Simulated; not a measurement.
# PH₂+ (triplet): correlated methods under varied settings at angle H2–P1–H3 = 101.7°

What do other methods and options give for PH₂+ (triplet) at this geometry, and how long do they take?

Program: an electronic-structure code, Gaussian basis. Level of theory: the settings change from run to run. These are calculated values, not measurements.

19 further runs of the same task are left out: 10 that didn't finish, 9 set aside as unsound or not needed.

## Step 1: The system

The geometry derives from a PBE0/def2-TZVP stationary point (not a proven minimum). One angle is set to the value named; bond lengths are kept.

3 atoms, charge 1, spin multiplicity 3.

Atoms are counted from 1 here; the program's logs count them from 0.

Bond lengths: P1–H2 1.416 Å, P1–H3 1.416 Å. Angles: H2–P1–H3 101.7°.

## Step 2: HF/6-31G*

in.yaml reads:

```yaml
crystal:
  periodic: [false, false, false]
  atoms:
    - {symbol: P, position_ang: [0.000000, -0.054630, 0.000000]}
    - {symbol: H, position_ang: [0.000000, 0.839380, -1.098119]}
    - {symbol: H, position_ang: [0.000000, 0.839380, 1.098119]}
basis:
  gaussian: {orbitals: "6-31G*"}
total_charge: 1
magnetization: {spin_polarized: false, initial_magnetization: 2}
hamiltonian: {xc: hf}
accuracy: high
scf: {lower_state_search: off}
output: {orbitals: {seedname: orbitals}}
```

Run with:

```console
$ dft run in.yaml --threads 1 --pin off --events-out ev --progress --plain --max-ram 2393MiB
```

The program printed:

```text
Functional definition: HF
  name "HF"
  cite "Fock, Z. Phys. 61, 126 (1930) doi:10.1007/BF01340294"
  parent pbe
  exchange = exact_x
  correlation = 0
these checks for a lower state are left out or cut short: stability, starts, cluster_reference, orbital_swaps, neighbouring_geometries, increment
386 factors; integrals over basis functions are off by at most 4.1e-9 eV
mean field evaluation 1: about -9292.0645 eV, gradient 7.7e0 eV
mean field evaluation 2: about -9292.0694 eV, gradient 7.7e0 eV
mean field evaluation 4: about -9292.5314 eV, gradient 5.1e-1 eV
mean field evaluation 8: about -9292.5347 eV, gradient 2.9e-4 eV
mean field -9292.53466302 eV, -341.4943501599 hartree, gradient 2.7e-8 eV, S^2 2.000000; 0 other end points of the search recorded, 0 dependent functions left out
reference -9292.53466302 eV, -341.4943501599 hartree; 9, 7 occupied and 14, 16 virtual orbitals, 386 factors
Total energy: -9292.53466302 eV, -341.4943501599 hartree
Checks for a lower state left out: stability, starts, cluster_reference, orbital_swaps, neighbouring_geometries, increment
```

It took 0.15 s on 1 thread of Arm Neoverse V1, shared host.

## Step 3: CCSD/cc-pVDZ

in.yaml reads:

```yaml
crystal:
  periodic: [false, false, false]
  atoms:
    - {symbol: P, position_ang: [0.000000, -0.054630, 0.000000]}
    - {symbol: H, position_ang: [0.000000, 0.839380, -1.098119]}
    - {symbol: H, position_ang: [0.000000, 0.839380, 1.098119]}
basis:
  gaussian: {orbitals: cc-pVDZ}
total_charge: 1
magnetization: {spin_polarized: false, initial_magnetization: 2}
hamiltonian: {xc: {name: PBE}}
correlation: {method: ccsd, electrons: all}
```

Same command.

The program printed:

```text
Functional definition: PBE
  name "PBE"
  cite "Perdew, Burke & Ernzerhof, Phys. Rev. Lett. 77, 3865 (1996) doi:10.1103/PhysRevLett.77.3865"
  parent pbe
  parameter kappa = 0.804
  parameter beta = 0.06672455060314922
  exchange = pbe_x(kappa = kappa, mu = beta*pi^2/3)
  correlation = pbe_c(beta = beta)
280 factors; integrals over basis functions are off by at most 1.4e-3 eV
mean field evaluation 1: about -9303.8795 eV, gradient 1.3e1 eV
mean field evaluation 2: about -9303.8778 eV, gradient 1.3e1 eV
mean field evaluation 4: about -9304.7155 eV, gradient 1.4e0 eV
mean field evaluation 8: about -9304.7265 eV, gradient 1.8e-3 eV
mean field -9304.72648303 eV, -341.9423912811 hartree, gradient 8.9e-6 eV, S^2 2.000000; 0 other end points of the search recorded, 0 dependent functions left out
mean field evaluation 16: about -9293.1327 eV, gradient 2.3e0 eV
reference -9292.89954783 eV, -341.5077594291 hartree; 9, 7 occupied and 19, 21 virtual orbitals, 280 factors
second order -2.55618974 eV of doubles, -0.22892951 eV of singles
cycle   1  -3.17552494 eV  change   -3.9e-1 eV  update   4.3e-2
cycle   2  -3.30625992 eV  change   -1.3e-1 eV  update   1.4e-2
cycle   3  -3.31215347 eV  change   -5.9e-3 eV  update   3.8e-3
cycle   4  -3.31316860 eV  change   -1.0e-3 eV  update   1.2e-3
cycle   5  -3.31280913 eV  change    3.6e-4 eV  update   4.8e-4
cycle   6  -3.31288643 eV  change   -7.7e-5 eV  update   1.5e-4
cycle   7  -3.31293817 eV  change   -5.2e-5 eV  update   4.7e-5
cycle   8  -3.31292962 eV  change    8.6e-6 eV  update   1.6e-5
Total energy: -9296.21247744 eV, -341.6295073469 hartree
```

Run time: 0.72 s. Hardware: 1 thread of Arm Neoverse V1, shared host.

From the report: correlation -3.3129 eV; T1 0.013; largest double amplitude 0.05. The orbitals are Kohn-Sham ones, so correlation energy and T1 don't compare with those on Hartree-Fock orbitals.

## Step 4: NEVPT2(4,9)/def2-SVP

in.yaml, as its differences from that of step 3:

```diff
@@ -7,6 +7,5 @@
 basis:
-  gaussian: {orbitals: cc-pVDZ}
+  gaussian: {orbitals: def2-SVP}
 total_charge: 1
 magnetization: {spin_polarized: false, initial_magnetization: 2}
-hamiltonian: {xc: {name: PBE}}
-correlation: {method: ccsd, electrons: all}
+correlation: {method: sc_nevpt2, electrons: valence, active_space: {window: {electrons: 4, orbitals: 9}}}
```

Launched as before.

The program printed:

```text
Functional definition: HF
  name "HF"
  cite "Fock, Z. Phys. 61, 126 (1930) doi:10.1007/BF01340294"
  parent pbe
  exchange = exact_x
  correlation = 0
264 factors; integrals over basis functions are off by at most 8.5e-4 eV
mean field evaluation 1: about -9289.7239 eV, gradient 7.5e0 eV
mean field evaluation 2: about -9289.7249 eV, gradient 7.5e0 eV
mean field evaluation 4: about -9290.1932 eV, gradient 6.2e-1 eV
mean field evaluation 8: about -9290.1982 eV, gradient 4.4e-4 eV
mean field -9290.19824556 eV, -341.4084884019 hartree, gradient 1.4e-6 eV, S^2 2.000000; 0 other end points of the search recorded, 0 dependent functions left out
reference -9290.19824556 eV, -341.4084884019 hartree; 9, 7 occupied and 19, 21 virtual orbitals, 264 factors
state -9291.42700181 eV, -341.4536443612 hartree
state -9291.42700181 eV, -341.4536443612 hartree; corrected -9292.66395106 eV, -341.4991014077 hartree
Total energy: -9292.66395106 eV, -341.4991014077 hartree
```

Wall time 2.8 s (1 thread of Arm Neoverse V1, shared host).

From the report: 648 determinants; active occupations 1.96, 1.00, 0.99, 0.02, 0.01, 0.01, 0.01, 0.00, 0.00.

## Step 5: CCSD(T)/6-31++G**

in.yaml reads:

```yaml
crystal:
  periodic: [false, false, false]
  atoms:
    - {symbol: P, position_ang: [0.000000, -0.054630, 0.000000]}
    - {symbol: H, position_ang: [0.000000, 0.839380, -1.098119]}
    - {symbol: H, position_ang: [0.000000, 0.839380, 1.098119]}
basis:
  gaussian: {orbitals: "6-31++G**"}
total_charge: 1
magnetization: {spin_polarized: false, initial_magnetization: 2}
hamiltonian: {xc: {name: B3LYP}}
correlation: {method: ccsd_t, electrons: all}
```

Launched as before.

The program printed:

```text
Functional definition: B3LYP
  name "B3LYP"
  cite "Stephens, Devlin, Chabalowski & Frisch, J. Phys. Chem. 98, 11623 (1994) doi:10.1021/j100096a001"
  cite "Becke, Phys. Rev. A 38, 3098 (1988) doi:10.1103/PhysRevA.38.3098"
  cite "Lee, Yang & Parr, Phys. Rev. B 37, 785 (1988) doi:10.1103/PhysRevB.37.785"
  cite "Vosko, Wilk & Nusair, Can. J. Phys. 58, 1200 (1980) doi:10.1139/p80-159"
  parameter a0 = 0.2
  parameter ax = 0.72
  parameter ac = 0.81
  exchange = (1 - a0 - ax)*slater_x + ax*b88_x + a0*exact_x
  correlation = (1 - ac)*vwn_rpa_c + ac*lyp_c
312 factors; integrals over basis functions are off by at most 7.1e-4 eV
mean field evaluation 1: about -9308.5828 eV, gradient 1.3e1 eV
mean field evaluation 2: about -9308.5820 eV, gradient 1.3e1 eV
mean field evaluation 4: about -9309.2934 eV, gradient 4.4e-1 eV
mean field evaluation 8: about -9309.2943 eV, gradient 2.2e-3 eV
mean field evaluation 16: about -9309.2943 eV, gradient 6.8e-7 eV
mean field -9309.29427900 eV, -342.1102546868 hartree, gradient 6.8e-7 eV, S^2 2.000000; 0 other end points of the search recorded, 0 dependent functions left out
reference -9292.47906491 eV, -341.4923069670 hartree; 9, 7 occupied and 26, 28 virtual orbitals, 312 factors
second order -2.56679631 eV of doubles, -0.20108089 eV of singles
cycle   1  -3.11253743 eV  change   -3.5e-1 eV  update   4.1e-2
cycle   2  -3.23719581 eV  change   -1.2e-1 eV  update   1.5e-2
cycle   3  -3.24174877 eV  change   -4.6e-3 eV  update   3.8e-3
cycle   4  -3.24289038 eV  change   -1.1e-3 eV  update   1.3e-3
cycle   5  -3.24257587 eV  change    3.1e-4 eV  update   5.1e-4
cycle   6  -3.24264987 eV  change   -7.4e-5 eV  update   1.5e-4
cycle   7  -3.24270634 eV  change   -5.6e-5 eV  update   5.1e-5
cycle   8  -3.24269866 eV  change    7.7e-6 eV  update   1.7e-5
perturbative correction -0.06653661 eV, -0.0024451751 hartree
Total energy: -9295.78830017 eV, -341.6139191198 hartree
```

Run time: 1.6 s. Hardware: 1 thread of Arm Neoverse V1, shared host.

From the report: correlation -3.3092 eV; T1 0.012; largest double amplitude 0.04. The orbitals are Kohn-Sham ones, so correlation energy and T1 don't compare with those on Hartree-Fock orbitals.

## Step 6: CISD/aug-cc-pVDZ

in.yaml, as its differences from that of step 5:

```diff
@@ -7,6 +7,5 @@
 basis:
-  gaussian: {orbitals: "6-31++G**"}
+  gaussian: {orbitals: aug-cc-pVDZ}
 total_charge: 1
 magnetization: {spin_polarized: false, initial_magnetization: 2}
-hamiltonian: {xc: {name: B3LYP}}
-correlation: {method: ccsd_t, electrons: all}
+correlation: {active_space: {ras: {orbitals: [7, 2, 36], electrons: 16, max_holes: 2, max_particles: 2}, fixed_orbitals: true}}
```

The command is unchanged.

The program printed:

```text
Functional definition: HF
  name "HF"
  cite "Fock, Z. Phys. 61, 126 (1930) doi:10.1007/BF01340294"
  parent pbe
  exchange = exact_x
  correlation = 0
446 factors; integrals over basis functions are off by at most 1.2e-3 eV
mean field evaluation 1: about -9292.6090 eV, gradient 7.9e0 eV
mean field evaluation 2: about -9292.6090 eV, gradient 7.9e0 eV
mean field evaluation 4: about -9293.1838 eV, gradient 7.9e-1 eV
mean field evaluation 8: about -9293.1935 eV, gradient 1.1e-3 eV
mean field -9293.19354890 eV, -341.5185637693 hartree, gradient 2.8e-6 eV, S^2 2.000000; 0 other end points of the search recorded, 0 dependent functions left out
reference -9293.19354890 eV, -341.5185637693 hartree; 9, 7 occupied and 36, 38 virtual orbitals, 446 factors
state -9296.27811690 eV, -341.6319195525 hartree
Total energy: -9296.27811690 eV, -341.6319195525 hartree
```

Run time: 8.5 s. Hardware: 1 thread of Arm Neoverse V1, shared host.

From the report: 139,078 determinants.

## Step 7: All runs side by side

```tsv
level	correlated	functions	energy (eV)	time
HF/6-31G*		23	-9292.5347	0.15 s
CCSD/cc-pVDZ (on PBE orbitals)	all	28	-9296.2125	0.72 s
NEVPT2(4,9)/def2-SVP	valence	28	-9292.6640	2.8 s
CCSD(T)/6-31++G** (on B3LYP orbitals)	all	35	-9295.7883	1.6 s
CISD/aug-cc-pVDZ	all	45	-9296.2781	8.5 s
```

## Step 8: What came out

| quantity | value |
| --- | --- |
| runs | 5 |
| quickest | HF/6-31G*, 0.15 s |
| slowest | CISD/aug-cc-pVDZ, 8.5 s |

What this shows: Total energies in different bases, with other cores or another treatment of relativity can't be set against each other. CISD/aug-cc-pVDZ took 57 times as long as HF/6-31G*; the jobs differ in more than the method.
